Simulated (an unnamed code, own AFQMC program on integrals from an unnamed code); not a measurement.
# Al₂H₃ (doublet): quantum Monte Carlo beside coupled cluster at scale of all distances = 1.122, cc-pVDZ

Aim: compute Al₂H₃ (doublet) with auxiliary-field quantum Monte Carlo on the same integrals as coupled cluster, and set the energies side by side.

Computed with the unnamed code, Gaussian basis, and an in-house AFQMC program on its integrals; all values are calculated. Level: cc-pVDZ, frozen cores.

The runs, in order: PBE (unrestricted); r2SCAN (unrestricted); PBE0 (unrestricted); B3LYP (unrestricted); wB97M-V (unrestricted); B2PLYP (unrestricted); CCSD(T) on UHF; CCSDT(Q) on UHF; Phaseless AFQMC, CISD trial on UHF; Phaseless AFQMC, single-determinant trial on UHF; Free-projection AFQMC, CISD trial on UHF.

2 further runs of the same task are left out: 2 that didn't finish.

### 1 The system

The geometry derives from a PBE0/def2-TZVP stationary point (not a proven minimum). All distances are scaled together.

5 atoms, charge 0, spin multiplicity 2.

Atoms are counted from 1 here; the program's logs count them from 0.

Bond lengths: Al1–H3 1.780 Å, Al1–H4 1.780 Å, Al2–H5 1.783 Å. Angles: H3–Al1–H4 124.5°.

### 2 PBE (unrestricted)

File in.yaml:

```yaml
crystal:
  periodic: [false, false, false]
  atoms:
    - {symbol: Al, position_ang: [0.000000, 0.000000, 1.355396]}
    - {symbol: Al, position_ang: [0.000000, 0.000000, -1.399702]}
    - {symbol: H, position_ang: [0.000000, 1.575486, 2.184509]}
    - {symbol: H, position_ang: [0.000000, -1.575486, 2.184509]}
    - {symbol: H, position_ang: [0.000000, 0.000000, -3.183005]}
basis:
  gaussian: {orbitals: cc-pVDZ}
magnetization: {spin_polarized: true, initial_magnetization: 1}
hamiltonian: {xc: {name: PBE}}
output: {orbitals: {seedname: orbitals}}
```

On the command line:

```bash
$ dft run in.yaml --threads 1 --pin off --events-out ev --progress --plain --max-ram 1382MiB
```

What it wrote:

```text
Functional definition: PBE
  name "PBE"
  cite "Perdew, Burke & Ernzerhof, Phys. Rev. Lett. 77, 3865 (1996) doi:10.1103/PhysRevLett.77.3865"
  parent pbe
  parameter kappa = 0.804
  parameter beta = 0.06672455060314922
  exchange = pbe_x(kappa = kappa, mu = beta*pi^2/3)
  correlation = pbe_c(beta = beta)
680 factors; their error is unknown
mean field evaluation 1: about -13230.8834 eV, gradient 1.1e1 eV
mean field evaluation 2: about -13229.1892 eV, gradient 1.5e1 eV
mean field evaluation 4: about -13232.0965 eV, gradient 2.7e0 eV
mean field evaluation 8: about -13232.1680 eV, gradient 2.4e-2 eV
mean field evaluation 16: about -13232.1680 eV, gradient 6.2e-5 eV
mean field evaluation 32: about -13231.6120 eV, gradient 5.1e-1 eV
mean field -13232.16798993 eV, -486.2732045443 hartree, gradient 2.4e-5 eV, S^2 0.755169; 4 other end points of the search recorded, 0 dependent functions left out
reference -13232.16803430 eV, -486.2732061751 hartree; 15, 14 occupied and 36, 37 virtual orbitals, 680 factors
Total energy: -13232.16803430 eV, -486.2732061751 hartree
```

Run time: 1.7 s. Hardware: 1 thread of Intel Xeon 6975P-C (Granite Rapids), shared host.

From the report: ⟨S²⟩ of the determinant 0.755 (pure doublet: 0.75).

### 3 r2SCAN (unrestricted)

in.yaml: that of step 2 with these lines changed.

```diff
@@ -11,3 +11,2 @@
 magnetization: {spin_polarized: true, initial_magnetization: 1}
-hamiltonian: {xc: {name: PBE}}
-output: {orbitals: {seedname: orbitals}}
+hamiltonian: {xc: {name: r2SCAN}}
```

The command is unchanged.

What it wrote:

```text
Functional definition: r2SCAN
  name "r2SCAN"
  cite "Furness, Kaplan, Ning, Perdew & Sun, J. Phys. Chem. Lett. 11, 8208 (2020) doi:10.1021/acs.jpclett.0c02405"
  cite "Furness, Kaplan, Ning, Perdew & Sun, J. Phys. Chem. Lett. 11, 9248 (2020) doi:10.1021/acs.jpclett.0c03077"
  parent r2scan
  parameter k0 = 0.174
  parameter k1 = 0.065
  parameter a1 = 4.9479
  exchange = r2scan_x(k0 = k0, k1 = k1, a1 = a1)
  correlation = r2scan_c
680 factors; their error is unknown
mean field evaluation 1: about -13237.1903 eV, gradient 8.9e0 eV
mean field evaluation 2: about -13236.6138 eV, gradient 1.0e1 eV
mean field evaluation 4: about -13238.1645 eV, gradient 1.5e0 eV
mean field evaluation 8: about -13238.1977 eV, gradient 5.4e-2 eV
mean field evaluation 16: about -13238.1594 eV, gradient 2.5e-4 eV
mean field evaluation 32: about -13237.5748 eV, gradient 1.1e-5 eV
mean field -13238.15935854 eV, -486.4933832798 hartree, gradient 2.2e-5 eV, S^2 0.760689; 4 other end points of the search recorded, 0 dependent functions left out
reference -13238.15937586 eV, -486.4933839162 hartree; 15, 14 occupied and 36, 37 virtual orbitals, 680 factors
Total energy: -13238.15937586 eV, -486.4933839162 hartree
```

It took 4.5 s on 1 thread of Intel Xeon 6975P-C (Granite Rapids), shared host.

From the report: ⟨S²⟩ of the determinant 0.761 (pure doublet: 0.75).

### 4 PBE0 (unrestricted)

in.yaml: that of step 3 with these lines changed.

```diff
@@ -11,2 +11,3 @@
 magnetization: {spin_polarized: true, initial_magnetization: 1}
-hamiltonian: {xc: {name: r2SCAN}}
+hamiltonian: {xc: {name: PBE0}}
+output: {orbitals: {seedname: orbitals}}
```

The command is unchanged.

What it wrote:

```text
Functional definition: PBE0
  name "PBE0"
  cite "Adamo & Barone, J. Chem. Phys. 110, 6158 (1999) doi:10.1063/1.478522"
  cite "Perdew, Burke & Ernzerhof, Phys. Rev. Lett. 77, 3865 (1996) doi:10.1103/PhysRevLett.77.3865"
  parent pbe
  parameter a = 0.25
  parameter kappa = 0.804
  parameter beta = 0.06672455060314922
  exchange = (1 - a)*pbe_x(kappa = kappa, mu = beta*pi^2/3) + a*exact_x
  correlation = pbe_c(beta = beta)
490 factors; integrals over basis functions are off by at most 1.1e-3 eV
mean field evaluation 1: about -13232.7509 eV, gradient 7.2e0 eV
mean field evaluation 2: about -13233.0210 eV, gradient 5.4e0 eV
mean field evaluation 4: about -13233.4113 eV, gradient 5.7e-1 eV
mean field evaluation 8: about -13233.4450 eV, gradient 5.4e-2 eV
mean field evaluation 16: about -13233.4452 eV, gradient 1.3e-4 eV
mean field -13233.44516293 eV, -486.3201397864 hartree, gradient 3.1e-5 eV, S^2 0.756063; 1 other end points of the search recorded, 0 dependent functions left out
reference -13233.44519628 eV, -486.3201410119 hartree; 15, 14 occupied and 36, 37 virtual orbitals, 490 factors
Total energy: -13233.44519628 eV, -486.3201410119 hartree
```

It took 2.1 s on 1 thread of Intel Xeon 6975P-C (Granite Rapids), shared host.

From the report: ⟨S²⟩ of the determinant 0.756 (pure doublet: 0.75).

### 5 B3LYP (unrestricted)

in.yaml: that of step 4 with these lines changed.

```diff
@@ -11,3 +11,2 @@
 magnetization: {spin_polarized: true, initial_magnetization: 1}
-hamiltonian: {xc: {name: PBE0}}
-output: {orbitals: {seedname: orbitals}}
+hamiltonian: {xc: {name: B3LYP}}
```

Same command.

What it wrote:

```text
Functional definition: B3LYP
  name "B3LYP"
  cite "Stephens, Devlin, Chabalowski & Frisch, J. Phys. Chem. 98, 11623 (1994) doi:10.1021/j100096a001"
  cite "Becke, Phys. Rev. A 38, 3098 (1988) doi:10.1103/PhysRevA.38.3098"
  cite "Lee, Yang & Parr, Phys. Rev. B 37, 785 (1988) doi:10.1103/PhysRevB.37.785"
  cite "Vosko, Wilk & Nusair, Can. J. Phys. 58, 1200 (1980) doi:10.1139/p80-159"
  parameter a0 = 0.2
  parameter ax = 0.72
  parameter ac = 0.81
  exchange = (1 - a0 - ax)*slater_x + ax*b88_x + a0*exact_x
  correlation = (1 - ac)*vwn_rpa_c + ac*lyp_c
490 factors; integrals over basis functions are off by at most 1.1e-3 eV
mean field evaluation 1: about -13240.1295 eV, gradient 8.4e0 eV
mean field evaluation 2: about -13240.3778 eV, gradient 6.6e0 eV
mean field evaluation 4: about -13240.9554 eV, gradient 7.3e-1 eV
mean field evaluation 8: about -13240.9854 eV, gradient 4.5e-2 eV
mean field evaluation 16: about -13240.9855 eV, gradient 6.7e-5 eV
mean field evaluation 32: about -13240.9855 eV, gradient 1.0e-5 eV
mean field -13240.98548855 eV, -486.5972416418 hartree, gradient 1.0e-5 eV, S^2 0.753669; 3 other end points of the search recorded, 0 dependent functions left out
reference -13240.98574165 eV, -486.5972509430 hartree; 15, 14 occupied and 36, 37 virtual orbitals, 490 factors
Total energy: -13240.98574165 eV, -486.5972509430 hartree
```

Run time: 1.3 s. Hardware: 1 thread of Intel Xeon 6975P-C (Granite Rapids), shared host.

From the report: ⟨S²⟩ of the determinant 0.754 (pure doublet: 0.75).

### 6 wB97M-V (unrestricted)

in.yaml: that of step 5 with these lines changed.

```diff
@@ -11,2 +11,3 @@
 magnetization: {spin_polarized: true, initial_magnetization: 1}
-hamiltonian: {xc: {name: B3LYP}}
+hamiltonian: {xc: {name: wB97M-V}}
+output: {orbitals: {seedname: orbitals}}
```

The command is unchanged.

What it wrote:

```text
Functional definition: wB97M-V
  name "wB97M-V"
  cite "Mardirossian & Head-Gordon, J. Chem. Phys. 144, 214110 (2016) doi:10.1063/1.4952647"
  cite "Becke, J. Chem. Phys. 107, 8554 (1997) doi:10.1063/1.475007"
  cite "Vydrov & Van Voorhis, J. Chem. Phys. 133, 244103 (2010) doi:10.1063/1.3521275"
  # Of w^i u^j: cxij and so on, Table III.
  parameter omega = 0.3/bohr
  parameter cx = 0.15
  parameter cx01 = 1.007
  parameter cx10 = 0.259
  parameter css00 = 0.443
  parameter css04 = -1.437
  parameter css10 = -4.535
  parameter css20 = -3.390
  parameter css43 = 4.278
  parameter cos00 = 1.000
  parameter cos10 = 1.358
  parameter cos20 = 2.924
  parameter cos21 = -8.812
  parameter cos60 = -1.390
  parameter cos61 = 9.142
  parameter b = 6.0
  parameter c = 0.01
  gx(w, u) = 1 - cx + cx01*u + cx10*w
  gss(w, u) = css00 + css04*u^4 + css10*w + css20*w^2 + css43*w^4*u^3
  gos(w, u) = cos00 + cos10*w + (cos20 + cos21*u)*w^2 + (cos60 + cos61*u)*w^6
  exchange = spin_sum(e_x_unif_sr(omega)*gx(b97_w, b97_u_x)) + cx*exact_x_sr(omega) + exact_x_lr(omega)
  correlation = spin_sum(e_c_pw_mod_same_spin*gss(b97_w, b97_u_same))
      + integral(e_c_pw_mod_opposite_spin*gos(b97_w_opposite, b97_u_opposite)) + vv10(b, c)
490 factors; integrals over basis functions are off by at most 1.1e-3 eV
191 factors; integrals over basis functions are off by at most 2.4e-5 eV
mean field evaluation 1: about -13237.5943 eV, gradient 6.3e0 eV
mean field evaluation 2: about -13238.1322 eV, gradient 2.0e0 eV
mean field evaluation 4: about -13238.1929 eV, gradient 6.3e-1 eV
mean field evaluation 8: about -13238.2277 eV, gradient 1.4e-1 eV
mean field evaluation 16: about -13238.2301 eV, gradient 7.6e-4 eV
mean field evaluation 32: about -13238.2301 eV, gradient 3.1e-5 eV
mean field -13238.23010774 eV, -486.4959832647 hartree, gradient 3.1e-5 eV, S^2 0.751580; 2 other end points of the search recorded, 0 dependent functions left out
reference -13238.23015699 eV, -486.4959850746 hartree; 15, 14 occupied and 36, 37 virtual orbitals, 490 factors
Total energy: -13238.23015699 eV, -486.4959850746 hartree
```

Run time: 6.5 s. Hardware: 1 thread of Intel Xeon 6975P-C (Granite Rapids), shared host.

From the report: ⟨S²⟩ of the determinant 0.752 (pure doublet: 0.75).

### 7 B2PLYP (unrestricted)

in.yaml: that of step 6 with these lines changed.

```diff
@@ -11,3 +11,3 @@
 magnetization: {spin_polarized: true, initial_magnetization: 1}
-hamiltonian: {xc: {name: wB97M-V}}
-output: {orbitals: {seedname: orbitals}}
+hamiltonian: {xc: {name: B2PLYP}}
+correlation: {electrons: outside_noble_gas}
```

The command is unchanged.

What it wrote:

```text
Functional definition: B2PLYP
  name "B2PLYP"
  cite "Grimme, J. Chem. Phys. 124, 034108 (2006) doi:10.1063/1.2148954"
  cite "Becke, Phys. Rev. A 38, 3098 (1988) doi:10.1103/PhysRevA.38.3098"
  cite "Lee, Yang & Parr, Phys. Rev. B 37, 785 (1988) doi:10.1103/PhysRevB.37.785"
  parameter a = 0.53
  parameter c = 0.27
  exchange = (1 - a)*b88_x + a*exact_x
  correlation = (1 - c)*lyp_c + c*(mp2_os + mp2_ss)
490 factors; integrals over basis functions are off by at most 1.1e-3 eV
mean field evaluation 1: about -13231.1417 eV, gradient 6.1e0 eV
mean field evaluation 2: about -13231.1519 eV, gradient 6.1e0 eV
mean field evaluation 4: about -13231.7238 eV, gradient 6.1e-1 eV
mean field evaluation 8: about -13231.7448 eV, gradient 8.0e-2 eV
mean field evaluation 16: about -13231.7453 eV, gradient 6.8e-4 eV
mean field evaluation 32: about -13231.7419 eV, gradient 2.6e-1 eV
mean field -13231.74531557 eV, -486.2576715482 hartree, gradient 6.8e-6 eV, S^2 0.756725; 4 other end points of the search recorded, 0 dependent functions left out
10 core orbitals not correlated: weight in the atoms' cores, before any rotation towards them, 1.000 or more for the frozen orbitals, at most 0.000 for the correlated occupied ones
reference -13231.74547534 eV, -486.2576774194 hartree; 5, 4 occupied and 36, 37 virtual orbitals, 490 factors
second order -4.27479117 eV of doubles, -0.00000000 eV of singles
Total energy: -13232.89966895 eV, -486.3000932525 hartree
```

Wall time 1.7 s (1 thread of Intel Xeon 6975P-C (Granite Rapids), shared host).

From the report: ⟨S²⟩ of the determinant 0.757 (pure doublet: 0.75).

### 8 CCSD(T) on UHF

in.yaml: that of step 7 with these lines changed.

```diff
@@ -11,3 +11,2 @@
 magnetization: {spin_polarized: true, initial_magnetization: 1}
-hamiltonian: {xc: {name: B2PLYP}}
-correlation: {electrons: outside_noble_gas}
+correlation: {method: ccsd_t, electrons: outside_noble_gas, hamiltonian_folder: ham}
```

Launched as before.

What it wrote:

```text
Functional definition: HF
  name "HF"
  cite "Fock, Z. Phys. 61, 126 (1930) doi:10.1007/BF01340294"
  parent pbe
  exchange = exact_x
  correlation = 0
490 factors; integrals over basis functions are off by at most 1.1e-3 eV
mean field evaluation 1: about -13209.5853 eV, gradient 7.3e0 eV
mean field evaluation 2: about -13209.6005 eV, gradient 7.3e0 eV
mean field evaluation 4: about -13210.6277 eV, gradient 8.2e-1 eV
mean field evaluation 8: about -13210.6895 eV, gradient 1.9e-1 eV
mean field evaluation 16: about -13209.5853 eV, gradient 7.3e0 eV
mean field evaluation 32: about -13210.6938 eV, gradient 4.5e-3 eV
mean field evaluation 64: about -13210.6119 eV, gradient 9.1e-1 eV
mean field evaluation 96: about -13210.2559 eV, gradient 2.5e-5 eV
mean field evaluation 128: about -13209.2646 eV, gradient 1.1e-3 eV
mean field evaluation 160: about -13210.2554 eV, gradient 7.4e-2 eV
mean field evaluation 192: about -13208.1687 eV, gradient 2.6e-1 eV
mean field evaluation 224: about -13205.8738 eV, gradient 1.3e-2 eV
mean field evaluation 256: about -13209.2644 eV, gradient 6.3e-2 eV
mean field evaluation 288: about -13206.9218 eV, gradient 3.0e-3 eV
mean field -13210.69378348 eV, -485.4840420131 hartree, gradient 2.2e-6 eV, S^2 0.772516; 13 other end points of the search recorded, 0 dependent functions left out
determinant -13210.69378348 eV, -485.4840420131 hartree, with singles and doubles -13214.98173155 eV, -485.6416211981 hartree
determinant -13210.25585950 eV, -485.4679486034 hartree, with singles and doubles -13214.45885776 eV, -485.6224059407 hartree
determinant -13209.26463090 eV, -485.4315216243 hartree, with singles and doubles -13213.64903673 eV, -485.5926455668 hartree
determinant -13208.17408600 eV, -485.3914448385 hartree, with singles and doubles -13212.81543222 eV, -485.5620111661 hartree
determinant -13210.69378348 eV, -485.4840420131 hartree, with singles and doubles -13214.98178002 eV, -485.6416229795 hartree
determinant -13210.25585950 eV, -485.4679486034 hartree, with singles and doubles -13214.45879163 eV, -485.6224035107 hartree
10 core orbitals not correlated: weight in the atoms' cores, before any rotation towards them, 1.000 or more for the frozen orbitals, at most 0.000 for the correlated occupied ones
reference -13210.69378348 eV, -485.4840420131 hartree; 5, 4 occupied and 36, 37 virtual orbitals, 490 factors
second order -3.21122963 eV of doubles, -0.00000000 eV of singles
cycle   1  -4.28799321 eV  change    3.3e-6 eV  update   2.1e-6
perturbative correction -0.13097052 eV, -0.0048130778 hartree
Total energy: -13215.11274721 eV, -485.6464359348 hartree
```

Wall time 3.7 s (1 thread of Intel Xeon 6975P-C (Granite Rapids), shared host).

From the report: ⟨S²⟩ of the determinant 0.773 (pure doublet: 0.75); correlation -4.4190 eV; T1 0.028; largest double amplitude 0.08.

This run also writes the integrals to the folder ham.

### 9 CCSDT(Q) on UHF

in.yaml: that of step 8 with these lines changed.

```diff
@@ -11,2 +11,2 @@
 magnetization: {spin_polarized: true, initial_magnetization: 1}
-correlation: {method: ccsd_t, electrons: outside_noble_gas, hamiltonian_folder: ham}
+correlation: {method: ccsdt_q, electrons: outside_noble_gas}
```

Launched as before.

What it wrote:

```text
Functional definition: HF
  name "HF"
  cite "Fock, Z. Phys. 61, 126 (1930) doi:10.1007/BF01340294"
  parent pbe
  exchange = exact_x
  correlation = 0
951 factors; integrals over basis functions are off by at most 1.4e-7 eV
mean field evaluation 1: about -13209.5853 eV, gradient 7.3e0 eV
mean field evaluation 2: about -13209.6006 eV, gradient 7.3e0 eV
mean field evaluation 4: about -13210.6278 eV, gradient 8.2e-1 eV
mean field evaluation 8: about -13210.6895 eV, gradient 1.9e-1 eV
mean field evaluation 16: about -13209.5853 eV, gradient 7.3e0 eV
mean field evaluation 32: about -13210.6938 eV, gradient 4.5e-3 eV
mean field evaluation 64: about -13210.6144 eV, gradient 9.3e-1 eV
mean field evaluation 96: about -13210.2559 eV, gradient 2.5e-5 eV
mean field evaluation 128: about -13209.2647 eV, gradient 1.1e-3 eV
mean field evaluation 160: about -13210.2554 eV, gradient 7.4e-2 eV
mean field evaluation 192: about -13208.1688 eV, gradient 2.6e-1 eV
mean field evaluation 224: about -13205.8738 eV, gradient 2.9e-3 eV
mean field evaluation 256: about -13209.2597 eV, gradient 3.8e-1 eV
mean field evaluation 288: about -13206.9218 eV, gradient 1.8e-2 eV
mean field -13210.69380571 eV, -485.4840428300 hartree, gradient 2.2e-6 eV, S^2 0.772516; 13 other end points of the search recorded, 0 dependent functions left out
determinant -13210.69380571 eV, -485.4840428300 hartree, with singles and doubles -13214.98174863 eV, -485.6416218258 hartree
determinant -13210.25588332 eV, -485.4679494788 hartree, with singles and doubles -13214.45887604 eV, -485.6224066124 hartree
determinant -13209.26465867 eV, -485.4315226448 hartree, with singles and doubles -13213.64907396 eV, -485.5926469351 hartree
determinant -13208.17410720 eV, -485.3914456175 hartree, with singles and doubles -13212.81545356 eV, -485.5620119502 hartree
determinant -13210.69380571 eV, -485.4840428300 hartree, with singles and doubles -13214.98179736 eV, -485.6416236165 hartree
determinant -13210.25588332 eV, -485.4679494788 hartree, with singles and doubles -13214.45881022 eV, -485.6224041938 hartree
10 core orbitals not correlated: weight in the atoms' cores, before any rotation towards them, 1.000 or more for the frozen orbitals, at most 0.000 for the correlated occupied ones
reference -13210.69380571 eV, -485.4840428300 hartree; 5, 4 occupied and 36, 37 virtual orbitals, 951 factors
second order -3.21129412 eV of doubles, -0.00000000 eV of singles
cycle   1  -3.92438259 eV  change   -7.1e-1 eV  update   9.1e-2
cycle   2  -4.38795270 eV  change   -4.6e-1 eV  update   4.6e-2
cycle   3  -4.44377827 eV  change   -5.6e-2 eV  update   2.1e-2
cycle   4  -4.46335456 eV  change   -2.0e-2 eV  update   1.3e-2
cycle   5  -4.46774634 eV  change   -4.4e-3 eV  update   6.2e-3
cycle   6  -4.46640060 eV  change    1.3e-3 eV  update   3.7e-3
cycle   7  -4.46620571 eV  change    1.9e-4 eV  update   1.6e-3
cycle   8  -4.46716170 eV  change   -9.6e-4 eV  update   7.9e-4
cycle   9  -4.46719249 eV  change   -3.1e-5 eV  update   3.5e-4
cycle  10  -4.46685868 eV  change    3.3e-4 eV  update   1.5e-4
cycle  11  -4.46681013 eV  change    4.9e-5 eV  update   7.4e-5
cycle  12  -4.46684924 eV  change   -3.9e-5 eV  update   3.6e-5
cycle  13  -4.46689395 eV  change   -4.5e-5 eV  update   1.9e-5
cycle  14  -4.46691818 eV  change   -2.4e-5 eV  update   9.6e-6
cycle  15  -4.46691728 eV  change    9.0e-7 eV  update   5.2e-6
cycle  16  -4.46691279 eV  change    4.5e-6 eV  update   3.0e-6
cycle  17  -4.46690987 eV  change    2.9e-6 eV  update   1.7e-6
cycle  18  -4.46690914 eV  change    7.3e-7 eV  update   9.2e-7
perturbative correction -0.00748992 eV, -0.0002752494 hartree
Total energy: -13215.16820477 eV, -485.6484739627 hartree
```

Wall time 25 s (1 thread of Intel Xeon 6975P-C (Granite Rapids), shared host); peak memory 0.44 GiB.

From the report: ⟨S²⟩ of the determinant 0.773 (pure doublet: 0.75); correlation -4.4744 eV; T1 0.032; largest double amplitude 0.09.

(Continued in part 2 of 2.)
